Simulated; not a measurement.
# Si₂HO (doublet): one geometry, many settings

Aim: run Si₂HO (doublet) at one geometry under a spread of methods and options, and see what each costs and gives.

The runs use an electronic-structure code, Gaussian basis; the settings change from run to run.

22 further runs of the same task are left out: 7 that didn't finish, 15 set aside as unsound or not needed.

**1. The geometry**

The geometry is a PBE0/def2-TZVP stationary point (not a proven minimum).

4 atoms, charge 0, spin multiplicity 2.

Atoms are counted from 1 here; the program's logs count them from 0.

Bond lengths: Si1–O2 1.618 Å, O2–Si3 1.672 Å, Si3–H4 1.536 Å. Angles: Si1–O2–Si3 174.1°, O2–Si3–H4 95.2°.

Geometry (Å):

```xyz
4
HOSi2
Si    0.0000    0.0192    1.6628
O     0.0000    0.0469    0.0453
Si    0.0000   -0.0967   -1.6207
H     0.0000    1.4158   -1.8906
```

**2. CASSCF(1,2)/STO-3G**

Contents of in.yaml:

```yaml
crystal:
  periodic: [false, false, false]
  atoms:
    - {symbol: Si, position_ang: [0.000000, 0.019217, 1.662780]}
    - {symbol: O, position_ang: [0.000000, 0.046850, 0.045269]}
    - {symbol: Si, position_ang: [0.000000, -0.096716, -1.620718]}
    - {symbol: H, position_ang: [0.000000, 1.415798, -1.890609]}
basis:
  gaussian: {orbitals: STO-3G}
magnetization: {spin_polarized: false, initial_magnetization: 1}
correlation: {active_space: {window: {electrons: 1, orbitals: 2}}}
```

Launch:

```bash
$ dft run in.yaml --threads 1 --pin off --events-out ev --progress --plain --max-ram 2393MiB
```

Log:

```text
Functional definition: HF
  name "HF"
  cite "Fock, Z. Phys. 61, 126 (1930) doi:10.1007/BF01340294"
  parent pbe
  exchange = exact_x
  correlation = 0
275 factors; integrals over basis functions are off by at most 3.0e-5 eV
mean field evaluation 1: about -17562.9866 eV, gradient 2.1e1 eV
mean field evaluation 2: about -17563.0383 eV, gradient 2.1e1 eV
mean field evaluation 4: about -17565.6209 eV, gradient 3.5e0 eV
mean field evaluation 8: about -17566.0129 eV, gradient 9.8e-2 eV
mean field evaluation 16: about -17565.6992 eV, gradient 1.4e-1 eV
mean field evaluation 32: about -17565.7256 eV, gradient 2.8e-1 eV
mean field -17566.01271821 eV, -645.5390607233 hartree, gradient 1.5e-6 eV, S^2 0.750000; 8 other end points of the search recorded, 0 dependent functions left out
reference -17566.01271821 eV, -645.5390607233 hartree; 19, 18 occupied and 5, 6 virtual orbitals, 275 factors
state -17566.01271821 eV, -645.5390607233 hartree
Total energy: -17566.01271821 eV, -645.5390607233 hartree
```

Wall time 0.81 s (1 thread of Arm Neoverse V1, shared host).

From the report: 2 determinants; active occupations 1.00, 0.00. With so small a space the active step adds no correlation: the energy is the mean field's.

**3. CCSDT on UHF/6-31G**

in.yaml: that of step 2 with these lines changed.

```diff
@@ -8,4 +8,4 @@
 basis:
-  gaussian: {orbitals: STO-3G}
-magnetization: {spin_polarized: false, initial_magnetization: 1}
-correlation: {active_space: {window: {electrons: 1, orbitals: 2}}}
+  gaussian: {orbitals: 6-31G}
+magnetization: {spin_polarized: true, initial_magnetization: 1}
+correlation: {method: ccsdt, electrons: outside_noble_gas, diis_vectors: 2}
```

The command is unchanged.

Log, shortened:

```text
Functional definition: HF
  name "HF"
  cite "Fock, Z. Phys. 61, 126 (1930) doi:10.1007/BF01340294"
  parent pbe
[...]
736 factors; integrals over basis functions are off by at most 6.9e-8 eV
[...]
mean field -17773.77144398 eV, -653.1740530713 hartree, gradient 1.9e-6 eV, S^2 0.756457; 15 other end points of the search recorded, 0 dependent functions left out
determinant -17773.77144398 eV, -653.1740530713 hartree, with singles and doubles -17779.62403833 eV, -653.3891319467 hartree
determinant -17773.61269712 eV, -653.1682192316 hartree, with singles and doubles -17779.33554061 eV, -653.3785298508 hartree
determinant -17772.48018791 eV, -653.1266002858 hartree, with singles and doubles -17778.18967893 eV, -653.3364202107 hartree
determinant -17772.40264430 eV, -653.1237506109 hartree, with singles and doubles -17777.86066077 eV, -653.3243290167 hartree
[...]
determinant -17771.62462247 eV, -653.0951588360 hartree, with singles and doubles -17777.32816746 eV, -653.3047602483 hartree
determinant -17771.55733363 eV, -653.0926860166 hartree, with singles and doubles -17777.23428092 eV, -653.3013099815 hartree
determinant -17773.77144398 eV, -653.1740530713 hartree, with singles and doubles -17779.62762225 eV, -653.3892636534 hartree
determinant -17773.61269712 eV, -653.1682192316 hartree, with singles and doubles -17779.33556974 eV, -653.3785309213 hartree
11 core orbitals not correlated: weight in the atoms' cores, before any rotation towards them, 1.000 or more for the frozen orbitals, at most 0.000 for the correlated occupied ones
reference -17773.77144398 eV, -653.1740530713 hartree; 8, 7 occupied and 18, 19 virtual orbitals, 736 factors
second order -5.27509549 eV of doubles, -0.00000000 eV of singles
cycle   1  -5.38814421 eV  change   -1.1e-1 eV  update   1.2e-1
[...]
cycle  46  -6.02939404 eV  change   -1.8e-8 eV  update   1.6e-6
Total energy: -17779.80083802 eV, -653.3956292155 hartree
```

Wall time 19 s (1 thread of Arm Neoverse V1, shared host).

From the report: ⟨S²⟩ of the determinant 0.756 (pure doublet: 0.75); correlation -6.0294 eV; T1 0.038; largest double amplitude 0.09.

**4. BCCD on ROHF/cc-pVDZ**

in.yaml: that of step 3 with these lines changed.

```diff
@@ -8,4 +8,6 @@
 basis:
-  gaussian: {orbitals: 6-31G}
-magnetization: {spin_polarized: true, initial_magnetization: 1}
-correlation: {method: ccsdt, electrons: outside_noble_gas, diis_vectors: 2}
+  gaussian: {orbitals: cc-pVDZ}
+magnetization: {spin_polarized: false, initial_magnetization: 1}
+correlation: {method: bccd, electrons: outside_noble_gas, diis_vectors: 4}
+scf: {lower_state_search: off}
+output: {forces: true}
```

Same command.

Log, shortened:

```text
Functional definition: HF
  name "HF"
  cite "Fock, Z. Phys. 61, 126 (1930) doi:10.1007/BF01340294"
  parent pbe
[...]
541 factors; integrals over basis functions are off by at most 1.2e-3 eV
[...]
mean field -17776.43010172 eV, -653.2717569411 hartree, gradient 2.1e-6 eV, S^2 0.750000; 0 other end points of the search recorded, 0 dependent functions left out
11 core orbitals not correlated: weight in the atoms' cores, before any rotation towards them, 1.000 or more for the frozen orbitals, at most 0.000 for the correlated occupied ones
reference -17776.43010172 eV, -653.2717569411 hartree; 8, 7 occupied and 36, 37 virtual orbitals, 541 factors
second order -8.82057851 eV of doubles, -0.06166880 eV of singles
cycle   1  -9.27829729 eV  change   -3.9e-1 eV  update   1.2e-1
[...]
cycle  26  -9.78417221 eV  change   -2.5e-8 eV  update   6.6e-8
[...]
Total energy: -17786.21427393 eV, -653.6313186378 hartree
Atom 0 at     0.000000     0.019217     1.662780 Å, force    -0.000000    -0.030978     2.125349 eV/Å
Atom 1 at     0.000000     0.046850     0.045269 Å, force    -0.000000     0.037894    -1.045441 eV/Å
Atom 2 at     0.000000    -0.096716    -1.620718 Å, force     0.000000    -0.049504    -0.983124 eV/Å
Atom 3 at     0.000000     1.415798    -1.890609 Å, force     0.000000     0.042588    -0.096784 eV/Å
Dipole moment:    -0.000000     0.001128     0.012840 e Å
Checks for a lower state left out: starts, cluster_reference, orbital_swaps, neighbouring_geometries, increment
```

Run time: 10 s. Hardware: 1 thread of Arm Neoverse V1, shared host.

From the report: correlation -9.7842 eV; largest double amplitude 0.09.

**5. MP2 on UHF/STO-3G**

Contents of in.yaml:

```yaml
crystal:
  periodic: [false, false, false]
  atoms:
    - {symbol: Si, position_ang: [0.000000, 0.019217, 1.662780]}
    - {symbol: O, position_ang: [0.000000, 0.046850, 0.045269]}
    - {symbol: Si, position_ang: [0.000000, -0.096716, -1.620718]}
    - {symbol: H, position_ang: [0.000000, 1.415798, -1.890609]}
basis:
  gaussian: {orbitals: STO-3G}
magnetization: {spin_polarized: true, initial_magnetization: 1}
correlation: {method: mp2, electrons: outside_noble_gas}
output: {forces: true}
```

Launched as before.

Log, shortened:

```text
Functional definition: HF
  name "HF"
  cite "Fock, Z. Phys. 61, 126 (1930) doi:10.1007/BF01340294"
  parent pbe
[...]
275 factors; integrals over basis functions are off by at most 3.0e-5 eV
[...]
mean field -17566.04695496 eV, -645.5403189004 hartree, gradient 1.7e-6 eV, S^2 0.762098; 12 other end points of the search recorded, 0 dependent functions left out
11 core orbitals not correlated: weight in the atoms' cores, before any rotation towards them, 1.000 or more for the frozen orbitals, at most 0.000 for the correlated occupied ones
reference -17566.04695496 eV, -645.5403189004 hartree; 8, 7 occupied and 5, 6 virtual orbitals, 275 factors
second order -2.98076980 eV of doubles, -0.00000000 eV of singles
[...]
Total energy: -17569.02772476 eV, -645.6498601701 hartree
Atom 0 at     0.000000     0.019217     1.662780 Å, force     0.000000    -0.003710    -0.553953 eV/Å
Atom 1 at     0.000000     0.046850     0.045269 Å, force    -0.000000     0.173189    -0.659374 eV/Å
Atom 2 at     0.000000    -0.096716    -1.620718 Å, force     0.000000     0.664848     0.776703 eV/Å
Atom 3 at     0.000000     1.415798    -1.890609 Å, force    -0.000000    -0.834327     0.436624 eV/Å
Dipole moment:    -0.000000    -0.055135     0.232249 e Å
```

It took 0.66 s on 1 thread of Arm Neoverse V1, shared host.

From the report: ⟨S²⟩ of the determinant 0.762 (pure doublet: 0.75).

**6. MP2 on ROHF/cc-pVDZ**

in.yaml: that of step 5 with these lines changed.

```diff
@@ -8,5 +8,5 @@
 basis:
-  gaussian: {orbitals: STO-3G}
-magnetization: {spin_polarized: true, initial_magnetization: 1}
-correlation: {method: mp2, electrons: outside_noble_gas}
+  gaussian: {orbitals: cc-pVDZ}
+magnetization: {spin_polarized: false, initial_magnetization: 1}
+correlation: {method: mp2, electrons: valence}
 output: {forces: true}
```

Launched as before.

Log, shortened:

```text
Functional definition: HF
  name "HF"
  cite "Fock, Z. Phys. 61, 126 (1930) doi:10.1007/BF01340294"
  parent pbe
[...]
541 factors; integrals over basis functions are off by at most 1.2e-3 eV
[...]
mean field -17776.43010172 eV, -653.2717569411 hartree, gradient 2.1e-6 eV, S^2 0.750000; 7 other end points of the search recorded, 0 dependent functions left out
[...]
11 core orbitals not correlated: weight in the atoms' cores, before any rotation towards them, 1.000 or more for the frozen orbitals, at most 0.000 for the correlated occupied ones
reference -17776.43010172 eV, -653.2717569411 hartree; 8, 7 occupied and 36, 37 virtual orbitals, 541 factors
second order -8.82057851 eV of doubles, -0.06166880 eV of singles
[...]
Total energy: -17785.31234904 eV, -653.5981735094 hartree
Atom 0 at     0.000000     0.019217     1.662780 Å, force    -0.000000    -0.038445     2.383884 eV/Å
Atom 1 at     0.000000     0.046850     0.045269 Å, force     0.000000     0.062728    -1.211639 eV/Å
Atom 2 at     0.000000    -0.096716    -1.620718 Å, force    -0.000000    -0.003249    -1.093917 eV/Å
Atom 3 at     0.000000     1.415798    -1.890609 Å, force    -0.000000    -0.021035    -0.078329 eV/Å
Dipole moment:     0.000000     0.014356    -0.023766 e Å
```

Wall time 4.8 s (1 thread of Arm Neoverse V1, shared host).

**7. CASCI(11,6)/STO-3G**

in.yaml: that of step 6 with these lines changed.

```diff
@@ -8,5 +8,5 @@
 basis:
-  gaussian: {orbitals: cc-pVDZ}
+  gaussian: {orbitals: STO-3G}
 magnetization: {spin_polarized: false, initial_magnetization: 1}
-correlation: {method: mp2, electrons: valence}
-output: {forces: true}
+hamiltonian: {pseudopotentials: {relativity: scalar}}
+correlation: {active_space: {window: {electrons: 11, orbitals: 6}, fixed_orbitals: true}}
```

Launched as before.

Log:

```text
Functional definition: HF
  name "HF"
  cite "Fock, Z. Phys. 61, 126 (1930) doi:10.1007/BF01340294"
  parent pbe
  exchange = exact_x
  correlation = 0
275 factors; integrals over basis functions are off by at most 3.0e-5 eV
mean field evaluation 1: about -17589.3496 eV, gradient 2.1e1 eV
mean field evaluation 2: about -17589.4015 eV, gradient 2.1e1 eV
mean field evaluation 4: about -17591.9848 eV, gradient 3.5e0 eV
mean field evaluation 8: about -17592.3772 eV, gradient 9.9e-2 eV
mean field evaluation 16: about -17592.0631 eV, gradient 1.4e-1 eV
mean field evaluation 32: about -17592.0895 eV, gradient 2.8e-1 eV
mean field -17592.37705138 eV, -646.5079320967 hartree, gradient 1.5e-6 eV, S^2 0.750000; 8 other end points of the search recorded, 0 dependent functions left out
reference -17592.37705138 eV, -646.5079320967 hartree; 19, 18 occupied and 5, 6 virtual orbitals, 275 factors
state -17592.37705138 eV, -646.5079320967 hartree
Total energy: -17592.37705138 eV, -646.5079320967 hartree
Relativity: scalar
```

Run time: 0.33 s. Hardware: 1 thread of Arm Neoverse V1, shared host.

From the report: 2 determinants; active occupations 2.00, 2.00, 2.00, 2.00, 2.00, 1.00. With so small a space the active step adds no correlation: the energy is the mean field's.

**8. CCSD(T) on UHF/cc-pVDZ**

Contents of in.yaml:

```yaml
crystal:
  periodic: [false, false, false]
  atoms:
    - {symbol: Si, position_ang: [0.000000, 0.019217, 1.662780]}
    - {symbol: O, position_ang: [0.000000, 0.046850, 0.045269]}
    - {symbol: Si, position_ang: [0.000000, -0.096716, -1.620718]}
    - {symbol: H, position_ang: [0.000000, 1.415798, -1.890609]}
basis:
  gaussian: {orbitals: cc-pVDZ, point_charges: [{charge: 1.00, position_ang: [3.660, -0.925, -0.564]}]}
magnetization: {spin_polarized: true, initial_magnetization: 1}
correlation: {method: ccsd_t, electrons: valence}
scf: {lower_state_search: full}
```

Same command.

Log, shortened:

```text
Functional definition: HF
  name "HF"
  cite "Fock, Z. Phys. 61, 126 (1930) doi:10.1007/BF01340294"
  parent pbe
[...]
541 factors; integrals over basis functions are off by at most 1.2e-3 eV
[...]
mean field -17776.62611872 eV, -653.2789604328 hartree, gradient 2.3e-6 eV, S^2 0.991163; 22 other end points of the search recorded, 0 dependent functions left out
determinant -17776.62611872 eV, -653.2789604328 hartree, with singles and doubles -17786.29249052 eV, -653.6341930444 hartree
determinant -17776.61430028 eV, -653.2785261135 hartree, with singles and doubles -17786.29037298 eV, -653.6341152262 hartree
determinant -17776.32370120 eV, -653.2678467943 hartree, with singles and doubles -17785.83487132 eV, -653.6173758492 hartree
determinant -17775.52373705 eV, -653.2384486539 hartree, with singles and doubles -17784.65035990 eV, -653.5738458574 hartree
[...]
determinant -17776.61430028 eV, -653.2785261135 hartree, with singles and doubles -17786.31676425 eV, -653.6350850876 hartree
determinant -17776.32370120 eV, -653.2678467943 hartree, with singles and doubles -17785.88124761 eV, -653.6190801463 hartree
determinant -17776.59201300 eV, -653.2777070711 hartree, with singles and doubles -17786.31894049 eV, -653.6351650631 hartree
determinant -17776.59201300 eV, -653.2777070711 hartree, with singles and doubles -17786.32457017 eV, -653.6353719498 hartree
11 core orbitals not correlated: weight in the atoms' cores, before any rotation towards them, 1.000 or more for the frozen orbitals, at most 0.000 for the correlated occupied ones
reference -17776.59201300 eV, -653.2777070711 hartree; 8, 7 occupied and 36, 37 virtual orbitals, 541 factors
second order -8.77136605 eV of doubles, -0.00000000 eV of singles
cycle   1  -9.73255557 eV  change    1.6e-6 eV  update   3.6e-6
perturbative correction -0.31020359 eV, -0.0113997717 hartree
Total energy: -17786.63477217 eV, -653.6467716630 hartree
```

Run time: 26 s. Hardware: 1 thread of Arm Neoverse V1, shared host.

From the report: ⟨S²⟩ of the determinant 0.770 (pure doublet: 0.75); correlation -10.0428 eV; T1 0.038; largest double amplitude 0.09.

**9. NEVPT2(3,5)/6-31G**

Contents of in.yaml:

```yaml
crystal:
  periodic: [false, false, false]
  atoms:
    - {symbol: Si, position_ang: [0.000000, 0.019217, 1.662780]}
    - {symbol: O, position_ang: [0.000000, 0.046850, 0.045269]}
    - {symbol: Si, position_ang: [0.000000, -0.096716, -1.620718]}
    - {symbol: H, position_ang: [0.000000, 1.415798, -1.890609]}
basis:
  gaussian: {orbitals: 6-31G}
magnetization: {spin_polarized: false, initial_magnetization: 1}
correlation: {method: sc_nevpt2, electrons: all, active_space: {window: {electrons: 3, orbitals: 5}}}
accuracy: high
output: {forces: true}
```

Same command.

Log, shortened:

```text
Functional definition: HF
  name "HF"
  cite "Fock, Z. Phys. 61, 126 (1930) doi:10.1007/BF01340294"
  parent pbe
[...]
775 factors; integrals over basis functions are off by at most 2.9e-9 eV
[...]
mean field -17773.74206331 eV, -653.1729733516 hartree, gradient 1.6e-8 eV, S^2 0.750000; 7 other end points of the search recorded, 0 dependent functions left out
reference -17773.74206331 eV, -653.1729733516 hartree; 19, 18 occupied and 18, 19 virtual orbitals, 775 factors
state -17774.28647607 eV, -653.1929801514 hartree
state -17774.28647607 eV, -653.1929801514 hartree; corrected -17779.41108710 eV, -653.3813061331 hartree
state -17774.17082391 eV, -653.1887300130 hartree
state -17774.17082391 eV, -653.1887300130 hartree; corrected -17779.26243278 eV, -653.3758431876 hartree
state -17774.28647607 eV, -653.1929801514 hartree; corrected -17779.41108710 eV, -653.3813061331 hartree
the orbitals are reached from a further start. From the first start the search ends at -17774.17081661 eV, -653.1887297446 hartree
[...]
Total energy: -17779.41108710 eV, -653.3813061331 hartree
Atom 0 at     0.000000     0.019217     1.662780 Å, force    -0.000000    -0.003778     3.241039 eV/Å
Atom 1 at     0.000000     0.046850     0.045269 Å, force     0.000000    -0.008819    -1.401557 eV/Å
Atom 2 at     0.000000    -0.096716    -1.620718 Å, force    -0.000000    -0.377486    -1.636572 eV/Å
Atom 3 at     0.000000     1.415798    -1.890609 Å, force     0.000000     0.390083    -0.202910 eV/Å
Dipole moment:    -0.000000     0.022253    -0.049839 e Å
```

Run time: 8.5 s. Hardware: 1 thread of Arm Neoverse V1, shared host.

From the report: 26 determinants; active occupations 1.94, 1.00, 0.04, 0.02, 0.01.

**10. MP2 on UHF/cc-pVDZ**

Contents of in.yaml:

```yaml
crystal:
  periodic: [false, false, false]
  atoms:
    - {symbol: Si, position_ang: [0.000000, 0.019217, 1.662780]}
    - {symbol: O, position_ang: [0.000000, 0.046850, 0.045269]}
    - {symbol: Si, position_ang: [0.000000, -0.096716, -1.620718]}
    - {symbol: H, position_ang: [0.000000, 1.415798, -1.890609]}
basis:
  gaussian: {orbitals: cc-pVDZ}
magnetization: {spin_polarized: true, initial_magnetization: 1}
correlation: {method: mp2, electrons: valence}
```

Same command.

Log, shortened:

```text
Functional definition: HF
  name "HF"
  cite "Fock, Z. Phys. 61, 126 (1930) doi:10.1007/BF01340294"
  parent pbe
[...]
541 factors; integrals over basis functions are off by at most 1.2e-3 eV
[...]
mean field -17776.55635363 eV, -653.2763966132 hartree, gradient 4.0e-6 eV, S^2 0.906069; 16 other end points of the search recorded, 0 dependent functions left out
11 core orbitals not correlated: weight in the atoms' cores, before any rotation towards them, 1.000 or more for the frozen orbitals, at most 0.000 for the correlated occupied ones
reference -17776.55635363 eV, -653.2763966132 hartree; 8, 7 occupied and 36, 37 virtual orbitals, 541 factors
second order -8.64213694 eV of doubles, -0.00000000 eV of singles
Total energy: -17785.19849057 eV, -653.5939892880 hartree
```

Run time: 3.8 s. Hardware: 1 thread of Arm Neoverse V1, shared host.

From the report: ⟨S²⟩ of the determinant 0.906 (pure doublet: 0.75).

**11. All runs side by side**

Where basis and cores are those of an earlier UCCSDT(Q)/cc-pVDZ run (-17786.6244 eV), and the state is the same kind, the miss against it is given.

```csv
level,correlated,functions,energy (eV),from UCCSDT(Q) (meV),time
"CASSCF(1,2)/STO-3G",,24,-17566.0127,,0.81 s
CCSDT on UHF/6-31G,outside noble gas,37,-17779.8008,,19 s
BCCD on ROHF/cc-pVDZ,outside noble gas,55,-17786.2143,410.1,10 s
MP2 on UHF/STO-3G,outside noble gas,24,-17569.0277,,0.66 s
MP2 on ROHF/cc-pVDZ,valence,55,-17785.3123,1312.0,4.8 s
"CASCI(11,6)/STO-3G (relativity set)",,24,-17592.3771,,0.33 s
CCSD(T) on UHF/cc-pVDZ (beside a point charge),valence,55,-17786.6348,,26 s
"NEVPT2(3,5)/6-31G",all,37,-17779.4111,,8.5 s
MP2 on UHF/cc-pVDZ,valence,55,-17785.1985,1425.9,3.8 s
```

**12. What came out**

| quantity | value |
| --- | --- |
| runs | 9 |
| quickest | CASCI(11,6)/STO-3G (relativity set), 0.33 s |
| slowest | CCSD(T) on UHF/cc-pVDZ (beside a point charge), 26 s |

In words: Total energies in different bases, with other cores or another treatment of relativity can't be set against each other. CCSD(T) on UHF/cc-pVDZ (beside a point charge) took 79 times as long as CASCI(11,6)/STO-3G (relativity set); the jobs differ in more than the method. Among the correlated runs with a miss given, it spans +410 to +1426 meV.
